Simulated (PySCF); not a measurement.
# C2H4O (acetaldehyde) at SCS-MP2/def2-SVPD

Aim: the vertical ionisation energy of C2H4O (acetaldehyde) at SCS-MP2/def2-SVPD, from 2 runs. Input form: a Python script.

The results are computed with PySCF 2.14.0.

3 further runs of the same task are left out: 3 set aside as unsound or not needed.

**What is known from experiment.**

Acetaldehyde has been measured as a gas and as a molecule held in cold ices. Rotational constants have been determined for the doubly deuterated species CHD₂CHO in its ground vibrational state, by millimetre and submillimetre spectroscopy of low-pressure gas at room temperature. For the Out configuration, of $C_1$ symmetry, $A = 45141.6390(39)$, $B = 9176.20044(90)$ and $C = 8187.14615(81)$ MHz; for the higher-energy In configuration, of $C_s$ symmetry, $A = 47940.4115(57)$, $B = 8778.6906(14)$ and $C = 8175.0645(13)$ MHz [1].

In the singly deuterated species CH₂DCHO, the Out configuration lies above the In configuration by $15.55866(4)$ cm$^{-1}$, a value quoted from earlier work [1]. This is purely a difference in zero-point energy: a static calculation gives the two configurations the same energy.

The infrared bands come from ices, so the surroundings may shift them from their gas-phase positions. The C=O stretch lies at $1732.2$ cm$^{-1}$ in CO ice at 15 K [2], and at $1728$ cm$^{-1}$ for acetaldehyde formed in ultraviolet-irradiated CO:CH₄ ice, where a contribution from formaldehyde was assumed to be absent because none was seen on desorption [4]. In CH₃CH¹⁸O, formed in a reactive ice at 10 K, it lies at $1677$ cm$^{-1}$ [3], mainly because of the heavier oxygen.

The band of the symmetric CH₃ deformation mixed with CH wagging is at $1349.4$ cm$^{-1}$ in CO ice at 15 K [2]. In CH₃CH¹⁸O the CH₃ deformation is at $1351$ cm$^{-1}$ and the C–C stretch at $1133$ cm$^{-1}$, both within 1 cm$^{-1}$ of their positions in the main isotopologue [3].

In photoionisation mass spectrometry of the gas formed during CO₂ hydrogenation over activated CuFeO₂, the signal at $m/z = 44$ has an inflection at a photon energy of $10.25$ eV, assigned to acetaldehyde after other species of that mass were excluded [5]. The inflection served to identify the molecule and is not a precise ionisation energy.

Sources

[1] "Millimetre and sub-millimetre spectroscopy of doubly deuterated acetaldehyde (CHD2CHO) and first detection towards IRAS 16293-2422" (2023, arXiv:2301.06315)
[2] "Infrared spectra of complex organic molecules in astronomically relevant ice matrices. I. Acetaldehyde, ethanol, and dimethyl ether" (2017, arXiv:1712.04796)
[3] "Formation of complex molecules in translucent clouds: Acetaldehyde, vinyl alcohol, ketene, and ethanol via nonenergetic processing of C2H2 ice" (2020, arXiv:2002.06971)
[4] "Formation of NH2CHO and CH3CHO upon UV photoprocessing of interstellar ice analogs" (2020, arXiv:2004.01151)
[5] "Ambient-pressure hydrogenation of CO2 into long-chain olefins" (2022, doi:10.1038/s41467-022-29971-5)

This is context; the session makes no direct comparison.

## Step 1: The molecule

C2H4O: 7 atoms, total charge 0, spin state singlet. As SMILES, `CC=O`. The shape is that of a GFN2-xTB optimisation.

Bond lengths: C1–C2 1.499 Å, C2–O3 1.198 Å, C1–H4 1.089 Å, C1–H5 1.089 Å, C1–H6 1.085 Å, C2–H7 1.108 Å. Angles: C1–C2–O3 124.8°, C1–C2–H7 114.6°, O3–C2–H7 120.6°, C2–C1–H4 108.9°, C2–C1–H5 109.3°, C2–C1–H6 111.9°, H4–C1–H5 107.0°, H4–C1–H6 109.7°, H5–C1–H6 110.0°.

## Step 2: A single-point energy at SCS-MP2/def2-SVPD

input.py

```python
# CC=O
from pyscf import gto, scf, mp

mol = gto.Mole()
mol.atom = '''
C       -0.508020       0.328100      -0.228290
C        0.673160      -0.419700       0.312500
O        1.208210      -1.341800      -0.233890
H       -1.346990      -0.359890      -0.325590
H       -0.276690       0.690390      -1.228750
H       -0.789060       1.158230       0.410870
H        1.039390      -0.055330       1.293150
'''
mol.spin = 0
mol.max_memory = 1860
mol.basis = 'def2-svpd'
mol.verbose = 3
mol.build()

mf = scf.RHF(mol)
mf.conv_tol = 1e-10
mf.kernel()
if not mf.converged:
    mf = mf.newton().run(mf.mo_coeff, mf.mo_occ)

pt = mp.MP2(mf, frozen=3).run()
e_final = mf.e_tot + 1.2 * pt.e_corr_os + pt.e_corr_ss / 3
print('E = %.10f Eh' % e_final)
```

The run is started by

```bash
OMP_NUM_THREADS=1 python input.py
```

Log:

```text
converged SCF energy = -152.808407444787
E(RMP2) = -153.283486025354  E_corr = -0.475078580566345
E(SCS-RMP2) = -153.277638394515  E_corr = -0.469230949727491
E = -153.2776383945 Eh
```

Wall time 3.3 s (1 thread of Intel Xeon Platinum 8488C (Sapphire Rapids), shared host); peak memory 0.22 GiB.

## Step 3: The doublet cation at the same level

calc.py

```python
from pyscf import gto, mp

mol = gto.M(
    atom='''
C     -0.960019     0.620019    -0.431406
C      1.272088    -0.793118     0.590539
O      2.283186    -2.535635    -0.441988
H     -2.545442    -0.680094    -0.615276
H     -0.522868     1.304648    -2.322001
H     -1.491107     2.188737     0.776432
H      1.964162    -0.104559     2.443699
''',
    basis='def2-svpd',
    spin=1,
    charge=1,
    max_memory=1860,
    verbose=4,
    unit='bohr',
)

mf = mol.UHF()
mf.conv_tol = 1e-10
mf.kernel()
if not mf.converged:
    mf = mf.newton().run(mf.mo_coeff, mf.mo_occ)

pt = mp.MP2(mf, frozen=3).run()
e_tot = mf.e_tot + 1.2 * pt.e_corr_os + pt.e_corr_ss / 3
print('Final energy', e_tot)
```

The run is started by

```bash
OMP_NUM_THREADS=1 python calc.py
```

Log:

```text
PySCF version 2.14.0

[INPUT] num. atoms = 7
[INPUT] num. electrons = 23
[INPUT] charge = 1
[INPUT] spin (= nelec alpha-beta = 2S) = 1
[INPUT] symmetry False subgroup None
[INPUT] Mole.unit = bohr
[INPUT] Symbol           X                Y                Z      unit          X                Y                Z       unit  Magmom
[INPUT]  1 C     -0.508020176850   0.328099925137  -0.228290223854 AA   -0.960019000000   0.620019000000  -0.431406000000 Bohr   0.0
[INPUT]  2 C      0.673159979885  -0.419699971170   0.312499780959 AA    1.272088000000  -0.793118000000   0.590539000000 Bohr   0.0
[INPUT]  3 O      1.208209999492  -1.341800257211  -0.233889977100 AA    2.283186000000  -2.535635000000  -0.441988000000 Bohr   0.0
[INPUT]  4 H     -1.346989898119  -0.359890246083  -0.325590037626 AA   -2.545442000000  -0.680094000000  -0.615276000000 Bohr   0.0
[INPUT]  5 H     -0.276689829919   0.690389989872  -1.228750012933 AA   -0.522868000000   1.304648000000  -2.322001000000 Bohr   0.0
[INPUT]  6 H     -0.789059843443   1.158229741097   0.410870120229 AA   -1.491107000000   2.188737000000   0.776432000000 Bohr   0.0
[INPUT]  7 H      1.039389768955  -0.055330239997   1.293149821148 AA    1.964162000000  -0.104559000000   2.443699000000 Bohr   0.0

nuclear repulsion = 70.0533332198585
number of shells = 41
number of NR pGTOs = 133
number of NR cGTOs = 95
basis = def2-svpd
ecp = {}

******** <class 'pyscf.scf.uhf.UHF'> ********
method = UHF
initial guess = minao
damping factor = 0
level_shift factor = 0
DIIS = <class 'pyscf.scf.diis.CDIIS'>
diis_start_cycle = 1
diis_space = 8
diis_damp = 0
SCF conv_tol = 1e-10
SCF conv_tol_grad = None
SCF max_cycles = 50
direct_scf = True
direct_scf_tol = 1e-13
number electrons alpha = 12  beta = 11
Set gradient conv threshold to 1e-05
init E= -153.134535133096
[... the frontier-level lines of each cycle are left out ...]

cycle= 1 E= -152.260624331357  delta_E= 0.874  |g|= 0.537  |ddm|= 1.96
cycle= 2 E= -152.365107309097  delta_E= -0.104  |g|= 0.473  |ddm|= 0.827
cycle= 3 E= -152.452037299126  delta_E= -0.0869  |g|= 0.0881  |ddm|= 0.435
cycle= 4 E= -152.464918332922  delta_E= -0.0129  |g|= 0.0639  |ddm|= 0.176
cycle= 5 E= -152.473408858282  delta_E= -0.00849  |g|= 0.0355  |ddm|= 0.132
cycle= 6 E= -152.477806140448  delta_E= -0.0044  |g|= 0.0112  |ddm|= 0.132
cycle= 7 E= -152.478102653521  delta_E= -0.000297  |g|= 0.00513  |ddm|= 0.0325
cycle= 8 E= -152.478165402305  delta_E= -6.27e-05  |g|= 0.00235  |ddm|= 0.0186
cycle= 9 E= -152.478177905801  delta_E= -1.25e-05  |g|= 0.00136  |ddm|= 0.00575
cycle= 10 E= -152.478183125601  delta_E= -5.22e-06  |g|= 0.000765  |ddm|= 0.00397
cycle= 11 E= -152.478185060035  delta_E= -1.93e-06  |g|= 0.000424  |ddm|= 0.00262
cycle= 12 E= -152.478185719579  delta_E= -6.6e-07  |g|= 0.000186  |ddm|= 0.00179
cycle= 13 E= -152.478185833867  delta_E= -1.14e-07  |g|= 5.58e-05  |ddm|= 0.000921
cycle= 14 E= -152.478185839211  delta_E= -5.34e-09  |g|= 2.15e-05  |ddm|= 0.000182
cycle= 15 E= -152.478185840131  delta_E= -9.2e-10  |g|= 8.33e-06  |ddm|= 7.51e-05
cycle= 16 E= -152.478185840265  delta_E= -1.34e-10  |g|= 3.63e-06  |ddm|= 2.95e-05
cycle= 17 E= -152.478185840293  delta_E= -2.75e-11  |g|= 1.65e-06  |ddm|= 1.35e-05
Extra cycle  E= -152.478185840294  delta_E= -1.59e-12  |g|= 1.08e-06  |ddm|= 2.93e-06
converged SCF energy = -152.478185840294  <S^2> = 0.77789072  2S+1 = 2.0276989

******** <class 'pyscf.mp.ump2.UMP2'> ********
nocc = (np.int64(9), np.int64(8)), nmo = (92, 92)
frozen orbitals 3
E(UMP2) = -152.892896316698  E_corr = -0.414710476403584
E(SCS-UMP2) = -152.889713612839  E_corr = -0.411527772545138
E_corr(same-spin) = -0.099374768237496
E_corr(oppo-spin) = -0.315335708166088
Final energy -152.88971361283927
```

Wall time 5.4 s (1 thread of Intel Xeon Platinum 8488C (Sapphire Rapids), shared host); peak memory 0.23 GiB.

## Step 4: Summary of results

At SCS-MP2/def2-SVPD, 3 core orbitals frozen:

```
                                                                  quantity          value
                                               singlet C2H4O: total energy  -153.27764 Eh
                       singlet C2H4O: dipole moment (Hartree–Fock density)         3.19 D
                        singlet C2H4O: HOMO energy (Hartree–Fock orbitals)      -11.65 eV
                        singlet C2H4O: LUMO energy (Hartree–Fock orbitals)        2.64 eV
                      singlet C2H4O: HOMO–LUMO gap (Hartree–Fock orbitals)       14.30 eV
                singlet C2H4O: correlation energy (3 core orbitals frozen)     -469.2 mEh
                                              doublet cation: total energy  -152.88971 Eh
doublet cation: HOMO energy (Hartree–Fock orbitals) (highest over α and β)      -21.67 eV
 doublet cation: LUMO energy (Hartree–Fock orbitals) (lowest over α and β)       -6.55 eV
               doublet cation: correlation energy (3 core orbitals frozen)     -411.5 mEh
                         doublet cation: ⟨S²⟩ of the reference determinant          0.778
                        vertical ionisation energy (to the doublet cation)      10.556 eV
```

In words: Removing an electron at fixed nuclei costs 10.56 eV (1018 kJ/mol).
